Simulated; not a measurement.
## Cohesive energy of some cubic halides

Method: Hartree–Fock (plane waves, PAW). References are measured values corrected to a static lattice.

Values in eV/atom.

```
solid             reference  Hartree–Fock  error (eV/atom)
----------------  ---------  ------------  ---------------
rock-salt KF           3.85          2.69            -1.16
fluorite BaF2          5.36          4.10            -1.26
CsCl-type CsCl         3.33          2.46            -0.87
zinc-blende CuCl        3.1          2.10            -1.00
rock-salt RbCl         3.32          2.55            -0.77
fluorite SrCl2         4.28          3.45            -0.83
fluorite CdF2          3.37          2.36            -1.01
fluorite CaF2          5.43          4.20            -1.23
rock-salt AgCl         2.78          1.84            -0.94
```

Over these 9 solids the mean error is -1.01 eV/atom, the mean absolute error 1.01 eV/atom (median 1.00 eV/atom), and the worst case fluorite BaF2 at -1.26 eV/atom; the value is below the reference in 9 of 9 cases.

All these references are brought to a static lattice.

Spin–orbit coupling is left out, also for the solids with elements from indium on (fluorite BaF2, CsCl-type CsCl); its size isn't shown.

Differences are worked out from the printed values.

Free atoms are spin-polarised, in the lowest state found; at levels without +SOC their spin–orbit coupling is left out. Each level is taken at its own relaxed cell. Caveats: the cell is over a tenth larger in volume than the published one, as Hartree–Fock lacks the electron correlation, dispersion included, that draws the ions together (CsCl-type CsCl, zinc-blende CuCl, rock-salt RbCl, fluorite SrCl2, rock-salt AgCl). The program's density-functional and Hartree–Fock values are scalar-relativistic unless marked +SOC, with PAW data made under PBE.

The program's runs of these crystals have no spin polarisation.

Not in this set, of the halides with a reference value in our tables and a result at some level: 10 for the spin–orbit terms of free Br, In, Sn, Te, I and atoms past barium, a cut that leaves lighter open-shell atoms' terms in the errors; 5 for another kind of cell or another program; 2 for sources at odds; 2 for no value at Hartree–Fock (not run, a failed fit, an unstable or unbound cell, or a value held back for tests). These can be a level's best or worst cases. At least 7 more with a reference value are held back for tests. Solids without a released value at any level aren't counted. Layered and molecular crystals are counted apart.

References as tabulated in Doll and Stoll (1997), arXiv:cond-mat/9707218; Doll and Stoll (1998), arXiv:cond-mat/9801031. Worked out here from the CRC Handbook's enthalpies at 298 K, with a Debye model for the thermal and zero-point parts: BaF2, CsCl, CuCl, SrCl2, CdF2, CaF2, AgCl.
